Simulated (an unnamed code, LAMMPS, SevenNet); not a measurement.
## Surface energy (computed: mean of the (100), (110) and (111) faces) of fcc Pt: levels of theory against measurement

Reference value: 2.49 J/m² (measured, 0 K, liquid surface tension extrapolated to 0 K by a phenomenological method; average over faces; as tabulated in Patra et al. (2017), arXiv:1702.08515).

| level (code) | value (J/m²) | difference (%) |
|---|---|---|
| Lennard-Jones jacobson2022 (LAMMPS) | 5.22 | +110 |
| SevenNet-0 | 1.66 | -33 |
| PBE (unnamed code) | 1.75 | -30 |
| r²SCAN (unnamed code) | 1.96 | -21 |
| HSE06 (unnamed code) | 1.86 | -25 |

Of the ranked levels r²SCAN (-21 %) comes nearest. Among them Lennard-Jones jacobson2022 (+110 %) misses by most. No level tried lands within 10 %. Even the nearest is off by 21 %.

Density-functional levels without +SOC have no spin–orbit coupling. Computed faces are unreconstructed. HSE06: exact exchange on metals is sensitive to the k mesh and can open a false gap. Values are at the level's own relaxed cell; HSE06 at the r²SCAN cell. The unnamed code's density-functional and Hartree–Fock values are scalar-relativistic unless marked +SOC, with PAW data made under PBE.

Empirical potentials (Lennard-Jones jacobson2022) are fitted to chosen data: where that held the value shown, agreement is built in, and what lay outside the fit can be far off. Machine-learned potentials (SevenNet-0) are trained on DFT data: a solid inside that data is no test of them.

Differences are worked out from the printed values.

The unnamed code is a program for electronic structure.
